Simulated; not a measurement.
# AlNH (doublet): PBE, BLYP, r2SCAN, B97M-V, PBE0, B3LYP, wB97M-V over vertical spin and charge gaps, def2-QZVPP

Aim: run AlNH (doublet) with these functionals over vertical spin and charge gaps, and hold them against the top wave-function level at the same points.

Program: an electronic-structure code, Gaussian basis. Level of theory: def2-QZVPP, all electrons in the functionals. These are calculated values, not measurements.

The runs, in order: PBE, BLYP, r2SCAN, B97M-V, PBE0, B3LYP, wB97M-V, at charge 0, doublet; charge 0, quartet; charge 1, singlet; charge 1, triplet.

2 further runs of the same task are left out: 2 set aside as unsound or not needed.

## Step 1: What is computed

The geometry is a PBE0/def2-TZVP stationary point (not a proven minimum).

3 atoms, charge 0, spin multiplicity 2.

Atoms are counted from 1 here; the program's logs count them from 0.

Bond lengths: Al1–N2 1.737 Å, N2–H3 1.016 Å. Angles: Al1–N2–H3 130.8°.

No dispersion term is added; B97M-V, wB97M-V hold VV10 nonlocal correlation. B3LYP takes the VWN-RPA correlation.

The geometry shown and the zero of energy belong to the point charge 0, doublet. The yardstick, UCCSD(T), and other wave-function levels (R restricted, U unrestricted, valence and pair active spaces) come from earlier runs.

## Step 2: PBE, charge 0, doublet

Contents of in.yaml:

```yaml
crystal:
  periodic: [false, false, false]
  atoms:
    - {symbol: Al, position_ang: [0.000000, 0.032676, 0.636525]}
    - {symbol: N, position_ang: [0.000000, -0.106661, -1.095305]}
    - {symbol: H, position_ang: [0.000000, 0.607486, -1.818390]}
basis:
  gaussian: {orbitals: "def2-QZVPP.json"}
magnetization: {spin_polarized: true, initial_magnetization: 1}
hamiltonian: {xc: {name: PBE}}
output: {orbitals: {seedname: orbitals}}
```

Started as:

```sh
$ dft run in.yaml --threads 2 --pin off --events-out ev --progress --plain --max-ram 23808MiB --backend cuda --devices 0, --max-vram 18GiB
```

The program printed, cut to the lines that bear on the results:

```text
Functional definition: PBE
  name "PBE"
  cite "Perdew, Burke & Ernzerhof, Phys. Rev. Lett. 77, 3865 (1996) doi:10.1103/PhysRevLett.77.3865"
  parent pbe
[...]
583 factors; their error is unknown
[...]
mean field -8096.98280112 eV, -297.5586296092 hartree, gradient 3.3e-6 eV, S^2 0.767037; 4 other end points of the search recorded, 0 dependent functions left out
reference -8096.98284033 eV, -297.5586310500 hartree; 11, 10 occupied and 146, 147 virtual orbitals, 583 factors
Total energy: -8096.98284033 eV, -297.5586310500 hartree
```

Run time: 1.9 s. Hardware: 1 × H100 (card shared with other runs) with 2 threads of AMD EPYC 7R13, shared host; peak host memory 0.79 GiB.

From the report: ⟨S²⟩ of the determinant 0.767 (pure doublet: 0.75).

## Step 3: PBE, charge 0, quartet

Changes to in.yaml since step 2:

```diff
@@ -8,3 +8,3 @@
   gaussian: {orbitals: "def2-QZVPP.json"}
-magnetization: {spin_polarized: true, initial_magnetization: 1}
+magnetization: {spin_polarized: true, initial_magnetization: 3}
 hamiltonian: {xc: {name: PBE}}
```

Same command.

The program printed, cut to the lines that bear on the results:

```text
Functional definition: PBE
  name "PBE"
  cite "Perdew, Burke & Ernzerhof, Phys. Rev. Lett. 77, 3865 (1996) doi:10.1103/PhysRevLett.77.3865"
  parent pbe
[...]
583 factors; their error is unknown
[...]
mean field -8093.85469442 eV, -297.4436738083 hartree, gradient 4.3e-6 eV, S^2 3.754137; 17 other end points of the search recorded, 0 dependent functions left out
reference -8093.85473926 eV, -297.4436754559 hartree; 12, 9 occupied and 145, 148 virtual orbitals, 583 factors
Total energy: -8093.85473926 eV, -297.4436754559 hartree
```

It took 4.7 s on 1 × H100 (card shared with other runs) with 2 threads of AMD EPYC 7R13, shared host; peak host memory 0.81 GiB.

From the report: ⟨S²⟩ of the determinant 3.754 (pure quartet: 3.75).

From charge 0, doublet: +301.8 kJ/mol.

## Step 4: PBE, charge 1, singlet

Changes to in.yaml since step 3:

```diff
@@ -8,3 +8,4 @@
   gaussian: {orbitals: "def2-QZVPP.json"}
-magnetization: {spin_polarized: true, initial_magnetization: 3}
+total_charge: 1
+magnetization: {spin_polarized: true, initial_magnetization: 0}
 hamiltonian: {xc: {name: PBE}}
```

Same command.

The program printed, cut to the lines that bear on the results:

```text
Functional definition: PBE
  name "PBE"
  cite "Perdew, Burke & Ernzerhof, Phys. Rev. Lett. 77, 3865 (1996) doi:10.1103/PhysRevLett.77.3865"
  parent pbe
[...]
583 factors; their error is unknown
[...]
mean field -8088.02782329 eV, -297.2295402436 hartree, gradient 4.3e-6 eV, S^2 0.995980; 16 other end points of the search recorded, 0 dependent functions left out
reference -8088.02786056 eV, -297.2295416135 hartree; 10, 10 occupied and 147, 147 virtual orbitals, 583 factors
Total energy: -8088.02786056 eV, -297.2295416135 hartree
```

Wall time 7.5 s (1 × H100 (card shared with other runs) with 2 threads of AMD EPYC 7R13, shared host); peak host memory 0.81 GiB.

From the report: ⟨S²⟩ of the determinant 0.996 (pure singlet: 0.00). The determinant is far from a pure spin state, so its energy mixes those of several spin states (harmless only where they are near-degenerate, as at dissociation).

From charge 0, doublet: +864.0 kJ/mol.

## Step 5: PBE, charge 1, triplet

Changes to in.yaml since step 4:

```diff
@@ -9,3 +9,3 @@
 total_charge: 1
-magnetization: {spin_polarized: true, initial_magnetization: 0}
+magnetization: {spin_polarized: true, initial_magnetization: 2}
 hamiltonian: {xc: {name: PBE}}
```

Same command.

The program printed, cut to the lines that bear on the results:

```text
Functional definition: PBE
  name "PBE"
  cite "Perdew, Burke & Ernzerhof, Phys. Rev. Lett. 77, 3865 (1996) doi:10.1103/PhysRevLett.77.3865"
  parent pbe
[...]
583 factors; their error is unknown
[...]
mean field -8088.17363715 eV, -297.2348988043 hartree, gradient 1.2e-5 eV, S^2 2.007604; 5 other end points of the search recorded, 0 dependent functions left out
reference -8088.17367495 eV, -297.2349001933 hartree; 11, 9 occupied and 146, 148 virtual orbitals, 583 factors
Total energy: -8088.17367495 eV, -297.2349001933 hartree
```

Run time: 3.1 s. Hardware: 1 × H100 (card shared with other runs) with 2 threads of AMD EPYC 7R13, shared host; peak host memory 0.8 GiB.

From the report: ⟨S²⟩ of the determinant 2.008 (pure triplet: 2.00).

From charge 0, doublet: +850.0 kJ/mol.

## Step 6: BLYP, charge 0, doublet

Changes to in.yaml since step 5:

```diff
@@ -8,5 +8,3 @@
   gaussian: {orbitals: "def2-QZVPP.json"}
-total_charge: 1
-magnetization: {spin_polarized: true, initial_magnetization: 2}
-hamiltonian: {xc: {name: PBE}}
-output: {orbitals: {seedname: orbitals}}
+magnetization: {spin_polarized: true, initial_magnetization: 1}
+hamiltonian: {xc: {name: BLYP}}
```

Same command.

The program printed, cut to the lines that bear on the results:

```text
Functional definition: BLYP
  name "BLYP"
  cite "Becke, Phys. Rev. A 38, 3098 (1988) doi:10.1103/PhysRevA.38.3098"
  cite "Lee, Yang & Parr, Phys. Rev. B 37, 785 (1988) doi:10.1103/PhysRevB.37.785"
[...]
583 factors; their error is unknown
[...]
mean field -8102.43947765 eV, -297.7591587729 hartree, gradient 4.0e-6 eV, S^2 0.762785; 4 other end points of the search recorded, 0 dependent functions left out
reference -8102.43974273 eV, -297.7591685145 hartree; 11, 10 occupied and 146, 147 virtual orbitals, 583 factors
Total energy: -8102.43974273 eV, -297.7591685145 hartree
```

Run time: 1.9 s. Hardware: 1 × H100 (card shared with other runs) with 2 threads of AMD EPYC 7R13, shared host; peak host memory 0.79 GiB.

From the report: ⟨S²⟩ of the determinant 0.763 (pure doublet: 0.75).

## Step 7: BLYP, charge 0, quartet

Changes to in.yaml since step 6:

```diff
@@ -8,3 +8,3 @@
   gaussian: {orbitals: "def2-QZVPP.json"}
-magnetization: {spin_polarized: true, initial_magnetization: 1}
+magnetization: {spin_polarized: true, initial_magnetization: 3}
 hamiltonian: {xc: {name: BLYP}}
```

The command is unchanged.

The program printed, cut to the lines that bear on the results:

```text
Functional definition: BLYP
  name "BLYP"
  cite "Becke, Phys. Rev. A 38, 3098 (1988) doi:10.1103/PhysRevA.38.3098"
  cite "Lee, Yang & Parr, Phys. Rev. B 37, 785 (1988) doi:10.1103/PhysRevB.37.785"
[...]
583 factors; their error is unknown
[...]
mean field -8099.12111531 eV, -297.6372112061 hartree, gradient 6.4e-6 eV, S^2 3.754584; 17 other end points of the search recorded, 0 dependent functions left out
reference -8099.12138095 eV, -297.6372209682 hartree; 12, 9 occupied and 145, 148 virtual orbitals, 583 factors
Total energy: -8099.12138095 eV, -297.6372209682 hartree
```

It took 4.1 s on 1 × H100 (card shared with other runs) with 2 threads of AMD EPYC 7R13, shared host; peak host memory 0.8 GiB.

From the report: ⟨S²⟩ of the determinant 3.755 (pure quartet: 3.75).

From charge 0, doublet: +320.2 kJ/mol.

## Step 8: BLYP, charge 1, singlet

Changes to in.yaml since step 7:

```diff
@@ -8,3 +8,4 @@
   gaussian: {orbitals: "def2-QZVPP.json"}
-magnetization: {spin_polarized: true, initial_magnetization: 3}
+total_charge: 1
+magnetization: {spin_polarized: true, initial_magnetization: 0}
 hamiltonian: {xc: {name: BLYP}}
```

The command is unchanged.

The program printed, cut to the lines that bear on the results:

```text
Functional definition: BLYP
  name "BLYP"
  cite "Becke, Phys. Rev. A 38, 3098 (1988) doi:10.1103/PhysRevA.38.3098"
  cite "Lee, Yang & Parr, Phys. Rev. B 37, 785 (1988) doi:10.1103/PhysRevB.37.785"
[...]
583 factors; their error is unknown
[...]
mean field -8093.56713153 eV, -297.4331060668 hartree, gradient 8.1e-6 eV, S^2 0.900209; 18 other end points of the search recorded, 0 dependent functions left out
reference -8093.56739215 eV, -297.4331156446 hartree; 10, 10 occupied and 147, 147 virtual orbitals, 583 factors
Total energy: -8093.56739215 eV, -297.4331156446 hartree
```

It took 5.5 s on 1 × H100 (card shared with other runs) with 2 threads of AMD EPYC 7R13, shared host; peak host memory 0.81 GiB.

From the report: ⟨S²⟩ of the determinant 0.900 (pure singlet: 0.00). The determinant is far from a pure spin state, so its energy mixes those of several spin states (harmless only where they are near-degenerate, as at dissociation).

From charge 0, doublet: +856.1 kJ/mol.

## Step 9: BLYP, charge 1, triplet

Changes to in.yaml since step 8:

```diff
@@ -9,3 +9,3 @@
 total_charge: 1
-magnetization: {spin_polarized: true, initial_magnetization: 0}
+magnetization: {spin_polarized: true, initial_magnetization: 2}
 hamiltonian: {xc: {name: BLYP}}
```

Launched as before.

The program printed, cut to the lines that bear on the results:

```text
Functional definition: BLYP
  name "BLYP"
  cite "Becke, Phys. Rev. A 38, 3098 (1988) doi:10.1103/PhysRevA.38.3098"
  cite "Lee, Yang & Parr, Phys. Rev. B 37, 785 (1988) doi:10.1103/PhysRevB.37.785"
[...]
583 factors; their error is unknown
[...]
mean field -8093.70280509 eV, -297.4380919781 hartree, gradient 2.7e-5 eV, S^2 2.007646; 5 other end points of the search recorded, 0 dependent functions left out
reference -8093.70306669 eV, -297.4381015918 hartree; 11, 9 occupied and 146, 148 virtual orbitals, 583 factors
Total energy: -8093.70306669 eV, -297.4381015918 hartree
```

Run time: 2.5 s. Hardware: 1 × H100 (card shared with other runs) with 2 threads of AMD EPYC 7R13, shared host; peak host memory 0.79 GiB.

From the report: ⟨S²⟩ of the determinant 2.008 (pure triplet: 2.00).

From charge 0, doublet: +843.0 kJ/mol.

## Step 10: r2SCAN, charge 0, doublet

Changes to in.yaml since step 9:

```diff
@@ -8,4 +8,3 @@
   gaussian: {orbitals: "def2-QZVPP.json"}
-total_charge: 1
-magnetization: {spin_polarized: true, initial_magnetization: 2}
-hamiltonian: {xc: {name: BLYP}}
+magnetization: {spin_polarized: true, initial_magnetization: 1}
+hamiltonian: {xc: {name: r2SCAN}}
```

The command is unchanged.

The program printed, cut to the lines that bear on the results:

```text
Functional definition: r2SCAN
  name "r2SCAN"
  cite "Furness, Kaplan, Ning, Perdew & Sun, J. Phys. Chem. Lett. 11, 8208 (2020) doi:10.1021/acs.jpclett.0c02405"
  cite "Furness, Kaplan, Ning, Perdew & Sun, J. Phys. Chem. Lett. 11, 9248 (2020) doi:10.1021/acs.jpclett.0c03077"
  parent r2scan
[...]
583 factors; their error is unknown
[...]
mean field -8100.72798889 eV, -297.6962627211 hartree, gradient 7.2e-6 eV, S^2 0.804156; 4 other end points of the search recorded, 0 dependent functions left out
reference -8100.72800702 eV, -297.6962633873 hartree; 11, 10 occupied and 146, 147 virtual orbitals, 583 factors
Total energy: -8100.72800702 eV, -297.6962633873 hartree
```

Wall time 3.4 s (1 × H100 (card shared with other runs) with 2 threads of AMD EPYC 7R13, shared host); peak host memory 0.82 GiB.

From the report: ⟨S²⟩ of the determinant 0.804 (pure doublet: 0.75).

## Step 11: r2SCAN, charge 0, quartet

Changes to in.yaml since step 10:

```diff
@@ -8,3 +8,3 @@
   gaussian: {orbitals: "def2-QZVPP.json"}
-magnetization: {spin_polarized: true, initial_magnetization: 1}
+magnetization: {spin_polarized: true, initial_magnetization: 3}
 hamiltonian: {xc: {name: r2SCAN}}
```

Same command.

The program printed, cut to the lines that bear on the results:

```text
Functional definition: r2SCAN
  name "r2SCAN"
  cite "Furness, Kaplan, Ning, Perdew & Sun, J. Phys. Chem. Lett. 11, 8208 (2020) doi:10.1021/acs.jpclett.0c02405"
  cite "Furness, Kaplan, Ning, Perdew & Sun, J. Phys. Chem. Lett. 11, 9248 (2020) doi:10.1021/acs.jpclett.0c03077"
  parent r2scan
[...]
583 factors; their error is unknown
[...]
mean field -8097.92731223 eV, -297.5933397523 hartree, gradient 8.5e-6 eV, S^2 3.758672; 15 other end points of the search recorded, 0 dependent functions left out
reference -8097.92733423 eV, -297.5933405605 hartree; 12, 9 occupied and 145, 148 virtual orbitals, 583 factors
Total energy: -8097.92733423 eV, -297.5933405605 hartree
```

It took 6.5 s on 1 × H100 (card shared with other runs) with 2 threads of AMD EPYC 7R13, shared host; peak host memory 0.82 GiB.

From the report: ⟨S²⟩ of the determinant 3.759 (pure quartet: 3.75).

From charge 0, doublet: +270.2 kJ/mol.

## Step 12: r2SCAN, charge 1, singlet

Changes to in.yaml since step 11:

```diff
@@ -8,3 +8,4 @@
   gaussian: {orbitals: "def2-QZVPP.json"}
-magnetization: {spin_polarized: true, initial_magnetization: 3}
+total_charge: 1
+magnetization: {spin_polarized: true, initial_magnetization: 0}
 hamiltonian: {xc: {name: r2SCAN}}
```

Launched as before.

The program printed, cut to the lines that bear on the results:

```text
Functional definition: r2SCAN
  name "r2SCAN"
  cite "Furness, Kaplan, Ning, Perdew & Sun, J. Phys. Chem. Lett. 11, 8208 (2020) doi:10.1021/acs.jpclett.0c02405"
  cite "Furness, Kaplan, Ning, Perdew & Sun, J. Phys. Chem. Lett. 11, 9248 (2020) doi:10.1021/acs.jpclett.0c03077"
  parent r2scan
[...]
583 factors; their error is unknown
[...]
mean field -8092.00664838 eV, -297.3757593687 hartree, gradient 5.8e-6 eV, S^2 1.009427; 8 other end points of the search recorded, 0 dependent functions left out
reference -8092.00666140 eV, -297.3757598474 hartree; 10, 10 occupied and 147, 147 virtual orbitals, 583 factors
Total energy: -8092.00666140 eV, -297.3757598474 hartree
```

Wall time 4.3 s (1 × H100 (card shared with other runs) with 2 threads of AMD EPYC 7R13, shared host); peak host memory 0.81 GiB.

From the report: ⟨S²⟩ of the determinant 1.009 (pure singlet: 0.00). The determinant is far from a pure spin state, so its energy mixes those of several spin states (harmless only where they are near-degenerate, as at dissociation).

From charge 0, doublet: +841.5 kJ/mol.

## Step 13: r2SCAN, charge 1, triplet

Changes to in.yaml since step 12:

```diff
@@ -9,3 +9,3 @@
 total_charge: 1
-magnetization: {spin_polarized: true, initial_magnetization: 0}
+magnetization: {spin_polarized: true, initial_magnetization: 2}
 hamiltonian: {xc: {name: r2SCAN}}
```

Same command.

The program printed, cut to the lines that bear on the results:

```text
Functional definition: r2SCAN
  name "r2SCAN"
  cite "Furness, Kaplan, Ning, Perdew & Sun, J. Phys. Chem. Lett. 11, 8208 (2020) doi:10.1021/acs.jpclett.0c02405"
  cite "Furness, Kaplan, Ning, Perdew & Sun, J. Phys. Chem. Lett. 11, 9248 (2020) doi:10.1021/acs.jpclett.0c03077"
  parent r2scan
[...]
583 factors; their error is unknown
[...]
mean field -8092.13363726 eV, -297.3804261240 hartree, gradient 9.4e-6 eV, S^2 2.015439; 1 other end points of the search recorded, 0 dependent functions left out
reference -8092.13365030 eV, -297.3804266032 hartree; 11, 9 occupied and 146, 148 virtual orbitals, 583 factors
Total energy: -8092.13365030 eV, -297.3804266032 hartree
```

Run time: 1.8 s. Hardware: 1 × H100 (card shared with other runs) with 2 threads of AMD EPYC 7R13, shared host; peak host memory 0.81 GiB.

From the report: ⟨S²⟩ of the determinant 2.015 (pure triplet: 2.00).

From charge 0, doublet: +829.2 kJ/mol.

## Step 14: B97M-V, charge 0, doublet

Changes to in.yaml since step 13:

```diff
@@ -8,4 +8,3 @@
   gaussian: {orbitals: "def2-QZVPP.json"}
-total_charge: 1
-magnetization: {spin_polarized: true, initial_magnetization: 2}
-hamiltonian: {xc: {name: r2SCAN}}
+magnetization: {spin_polarized: true, initial_magnetization: 1}
+hamiltonian: {xc: {name: B97M-V}}
```

The command is unchanged.

The program printed, cut to the lines that bear on the results:

```text
Functional definition: B97M-V
  name "B97M-V"
  cite "Mardirossian & Head-Gordon, J. Chem. Phys. 142, 074111 (2015) doi:10.1063/1.4907719"
  cite "Becke, J. Chem. Phys. 107, 8554 (1997) doi:10.1063/1.475007"
  cite "Vydrov & Van Voorhis, J. Chem. Phys. 133, 244103 (2010) doi:10.1063/1.3521275"
  # Of w^i u^j: cxij and so on, Table III.
[...]
  gx(w, u) = cx00 + cx01*u + cx02*u^2 + (cx10 + cx11*u)*w
[...]
  gos(w, u) = cos00 + cos01*u + cos03*u^3 + cos10*w + cos32*w^3*u^2
[...]
      + integral(e_c_pw_mod_opposite_spin*gos(b97_w_opposite, b97_u_opposite)) + vv10(b, c)
583 factors; their error is unknown
[...]
mean field -8100.39216811 eV, -297.6839215350 hartree, gradient 5.7e-6 eV, S^2 0.782500; 5 other end points of the search recorded, 0 dependent functions left out
reference -8100.39222400 eV, -297.6839235890 hartree; 11, 10 occupied and 146, 147 virtual orbitals, 583 factors
Total energy: -8100.39222400 eV, -297.6839235890 hartree
```

Run time: 4 s. Hardware: 1 × H100 (card shared with other runs) with 2 threads of AMD EPYC 7R13, shared host; peak host memory 0.86 GiB.

From the report: ⟨S²⟩ of the determinant 0.782 (pure doublet: 0.75).

## Step 15: B97M-V, charge 0, quartet

Changes to in.yaml since step 14:

```diff
@@ -8,3 +8,3 @@
   gaussian: {orbitals: "def2-QZVPP.json"}
-magnetization: {spin_polarized: true, initial_magnetization: 1}
+magnetization: {spin_polarized: true, initial_magnetization: 3}
 hamiltonian: {xc: {name: B97M-V}}
```

Same command.

The program printed, cut to the lines that bear on the results:

```text
Functional definition: B97M-V
  name "B97M-V"
  cite "Mardirossian & Head-Gordon, J. Chem. Phys. 142, 074111 (2015) doi:10.1063/1.4907719"
  cite "Becke, J. Chem. Phys. 107, 8554 (1997) doi:10.1063/1.475007"
  cite "Vydrov & Van Voorhis, J. Chem. Phys. 133, 244103 (2010) doi:10.1063/1.3521275"
  # Of w^i u^j: cxij and so on, Table III.
[...]
  gx(w, u) = cx00 + cx01*u + cx02*u^2 + (cx10 + cx11*u)*w
[...]
  gos(w, u) = cos00 + cos01*u + cos03*u^3 + cos10*w + cos32*w^3*u^2
[...]
      + integral(e_c_pw_mod_opposite_spin*gos(b97_w_opposite, b97_u_opposite)) + vv10(b, c)
583 factors; their error is unknown
[...]
mean field -8097.28085752 eV, -297.5695829796 hartree, gradient 7.1e-6 eV, S^2 3.756511; 16 other end points of the search recorded, 0 dependent functions left out
reference -8097.28092059 eV, -297.5695852976 hartree; 12, 9 occupied and 145, 148 virtual orbitals, 583 factors
Total energy: -8097.28092059 eV, -297.5695852976 hartree
```

Run time: 11 s. Hardware: 1 × H100 (card shared with other runs) with 2 threads of AMD EPYC 7R13, shared host; peak host memory 0.86 GiB.

From the report: ⟨S²⟩ of the determinant 3.757 (pure quartet: 3.75).

From charge 0, doublet: +300.2 kJ/mol.

## Step 16: B97M-V, charge 1, singlet

Changes to in.yaml since step 15:

```diff
@@ -8,3 +8,4 @@
   gaussian: {orbitals: "def2-QZVPP.json"}
-magnetization: {spin_polarized: true, initial_magnetization: 3}
+total_charge: 1
+magnetization: {spin_polarized: true, initial_magnetization: 0}
 hamiltonian: {xc: {name: B97M-V}}
```

Same command.

The program printed, cut to the lines that bear on the results:

```text
Functional definition: B97M-V
  name "B97M-V"
  cite "Mardirossian & Head-Gordon, J. Chem. Phys. 142, 074111 (2015) doi:10.1063/1.4907719"
  cite "Becke, J. Chem. Phys. 107, 8554 (1997) doi:10.1063/1.475007"
  cite "Vydrov & Van Voorhis, J. Chem. Phys. 133, 244103 (2010) doi:10.1063/1.3521275"
  # Of w^i u^j: cxij and so on, Table III.
[...]
  gx(w, u) = cx00 + cx01*u + cx02*u^2 + (cx10 + cx11*u)*w
[...]
  gos(w, u) = cos00 + cos01*u + cos03*u^3 + cos10*w + cos32*w^3*u^2
[...]
      + integral(e_c_pw_mod_opposite_spin*gos(b97_w_opposite, b97_u_opposite)) + vv10(b, c)
583 factors; their error is unknown
[...]
mean field -8091.59160781 eV, -297.3605069092 hartree, gradient 4.4e-6 eV, S^2 1.005805; 8 other end points of the search recorded, 0 dependent functions left out
reference -8091.59166132 eV, -297.3605088757 hartree; 10, 10 occupied and 147, 147 virtual orbitals, 583 factors
Total energy: -8091.59166132 eV, -297.3605088757 hartree
```

Run time: 10 s. Hardware: 1 × H100 (card shared with other runs) with 2 threads of AMD EPYC 7R13, shared host; peak host memory 0.86 GiB.

From the report: ⟨S²⟩ of the determinant 1.006 (pure singlet: 0.00). The determinant is far from a pure spin state, so its energy mixes those of several spin states (harmless only where they are near-degenerate, as at dissociation).

From charge 0, doublet: +849.1 kJ/mol.

[end of part 1 of 2]
